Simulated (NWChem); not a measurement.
# BHLYP-D3(0)/cc-pVTZ-DK (DKH3) run of PH3 (phosphine)

What is the energy difference between two shapes of PH3 (phosphine) at BHLYP-D3(0)/cc-pVTZ-DK (DKH3)? 

The calculation is run with NWChem 7.3.0.

2 further runs of the same task are left out: 1 that didn't finish, 1 set aside as unsound or not needed.

**Experimental background.**

NIST CCCBDB quotes, for the gas: dipole moment 0.58 D.

The results are compared with them further down.

## 1. The structure to begin with

The species is PH3 (4 atoms), meant as a singlet with charge 0. As SMILES, `P`. Geometry: relaxed at PBE0-D4/def2-TZVP.

Bond lengths: P1–H2 1.420 Å, P1–H3 1.420 Å, P1–H4 1.420 Å. Angles: H2–P1–H3 93.1°, H2–P1–H4 93.1°, H3–P1–H4 93.1°.

## 2. Energy and one-electron properties at BHLYP-D3(0)/cc-pVTZ-DK (DKH3)

The input, input.nw:

```
start input
title "H3P properties"
memory 2200 mb
geometry noautosym nocenter noautoz
  P      0.346000    -0.326500    -0.332800
  H      0.630900    -0.034000     1.027000
  H     -1.005500    -0.663000    -0.057200
  H      0.028700     1.023500    -0.636900
end
basis spherical
  P library cc-pVTZ-DK
  H library cc-pVTZ-DK
end
relativistic
  douglas-kroll dk3
end
dft
  xc bhlyp
  mult 1
  disp vdw 3
  grid xfine
  mulliken
end
property
  efieldgrad
  esp
  dipole
  octupole
  moldenfile
  molden_norm janpa
end
task dft property
```

On the command line:

```sh
$ nwchem input.nw > input.out
```

What it wrote:

```text
[...]
          Wavefunction type:  closed shell.
          No. of atoms     :     4
          No. of electrons :    18
[...]
          Charge           :     0
          Spin multiplicity:     1
[...]
          AO basis - number of functions:    76
[...]
              XC Information
              --------------
                        BHLYP Method XC Functional
                     Hartree-Fock (Exact) Exchange  0.500
                        Slater Exchange Functional  0.500 local
                    Becke 1988 Exchange Functional  0.500 non-local
              Lee-Yang-Parr Correlation Functional  1.000
[...]
 d= 0,ls=0.0,diis     1   -343.9601071792 -3.62D+02  2.56D-03  1.07D-01     3.6
[...]
 d= 0,ls=0.0,diis     7   -343.9729744118 -7.70D-09  5.72D-07  3.53D-10    14.8
         Total DFT energy =     -343.972974411765
      One electron energy =     -509.640509765518
           Coulomb energy =      172.540205119687
    Exchange-Corr. energy =      -24.415096600627
 Nuclear repulsion energy =       17.542623112300
    Dispersion correction =       -0.000196277607
[...]
      Total Density - Mulliken Population Analysis
     ---------------------------------------------
    Atom       Charge   Shell Charges
 -----------   ------   -------------------------------------------------------
    1 P   15    15.09   2.00  1.87  1.05  0.20  0.54  5.75  1.89  0.61  0.98  0.11  0.07  0.01
    2 H    1     0.97   0.25  0.51  0.19  0.00  0.02  0.00
    3 H    1     0.97   0.25  0.51  0.19  0.00  0.02  0.00
    4 H    1     0.97   0.25  0.51  0.19  0.00  0.02  0.00
[...]
   Dipole moment        0.6166802993 Debye(s)
             DMX       -0.3675228032 DMXEFC        0.0000000000
             DMY        0.3469173392 DMYEFC        0.0000000000
             DMZ        0.3533694107 DMZEFC        0.0000000000
   -EFC- dipole         0.0000000000 DEBYE(S)
   Total dipole         0.6166802993 DEBYE(S)
[...]
```

Wall time 16 s (1 thread of Intel Xeon 6975P-C (Granite Rapids), shared host); peak memory 0.14 GiB.

Atomic charges (e):

```
atom  Mulliken  Löwdin
  P1    -0.090  +0.340
  H2    +0.030  -0.110
  H3    +0.030  -0.110
  H4    +0.030  -0.110
```

## 3. The distorted shape

The input, m1.nw:

```
start m1
memory stack 880 mb heap 220 mb global 1100 mb
charge 0

geometry units angstrom noautosym nocenter noautoz
P        0.365558      -0.372722      -0.364398
H        0.666943      -0.076443       0.992139
H       -1.082249      -0.695760      -0.067697
H        0.071407       1.060311      -0.609105
end

basis spherical
P library cc-pVTZ-DK
H library cc-pVTZ-DK
end

relativistic
douglas-kroll dk3
end

dft
xc bhlyp
disp vdw 3
grid xfine
mulliken
print low
end

property
efieldgrad
esp
dipole
octupole
moldenfile
molden_norm janpa
end

task dft property
```

On the command line:

```sh
$ nwchem m1.nw > m1.out
```

What it wrote:

```text
[...]
 d= 0,ls=0.0,diis     1   -343.9547162190 -3.61D+02  2.53D-03  1.03D-01     3.5
[...]
 d= 0,ls=0.0,diis     7   -343.9672337450 -1.00D-08  6.69D-07  4.70D-10    14.7
         Total DFT energy =     -343.967233744960
      One electron energy =     -508.388505369862
           Coulomb energy =      171.858225396426
    Exchange-Corr. energy =      -24.371301349263
 Nuclear repulsion energy =       16.934586175016
    Dispersion correction =       -0.000238597277
[...]
      Total Density - Mulliken Population Analysis
     ---------------------------------------------
    Atom       Charge   Shell Charges
 -----------   ------   -------------------------------------------------------
    1 P   15    15.05   2.00  1.88  1.06  0.21  0.55  5.75  1.85  0.59  0.99  0.10  0.06  0.01
    2 H    1     0.97   0.25  0.51  0.19  0.00  0.02  0.00
    3 H    1     1.00   0.23  0.52  0.22  0.00  0.02  0.00
    4 H    1     0.99   0.23  0.51  0.21  0.00  0.02  0.00
[...]
   Dipole moment        0.5150314785 Debye(s)
             DMX       -0.2383130807 DMXEFC        0.0000000000
             DMY        0.2814522419 DMYEFC        0.0000000000
             DMZ        0.3595120791 DMZEFC        0.0000000000
   -EFC- dipole         0.0000000000 DEBYE(S)
   Total dipole         0.5150314785 DEBYE(S)
[...]
```

Wall time 16 s (1 thread of Intel Xeon 6975P-C (Granite Rapids), shared host); peak memory 0.22 GiB.

Atomic charges (e):

```
atom  Mulliken  Löwdin
  P1    -0.050  +0.310
  H2    +0.030  -0.120
  H3    +0.000  -0.090
  H4    +0.010  -0.100
```

## 4. Summary of results

At BHLYP-D3(0)/cc-pVTZ-DK (DKH3):

| quantity | value |
| --- | --- |
| first shape: total energy | -343.97297 Eh |
| first shape: dipole moment | 0.62 D |
| first shape: HOMO energy | -8.92 eV |
| first shape: LUMO energy | 1.77 eV |
| first shape: HOMO–LUMO gap | 10.69 eV |
| first shape: dispersion energy | -0.52 kJ/mol |
| distorted shape: total energy | -343.96723 Eh |
| distorted shape: dipole moment | 0.52 D |
| distorted shape: dispersion energy | -0.63 kJ/mol |
| energy change with the atoms displaced | 0.156 eV |

What this shows: With the atoms displaced the energy rises by 0.16 eV (15.1 kJ/mol). The first shape isn't relaxed at this level, so the change isn't measured from a minimum. Experiment gives 0.58 D for the dipole moment (NIST CCCBDB), so the computed value is 0.04 D (6 %) too high.
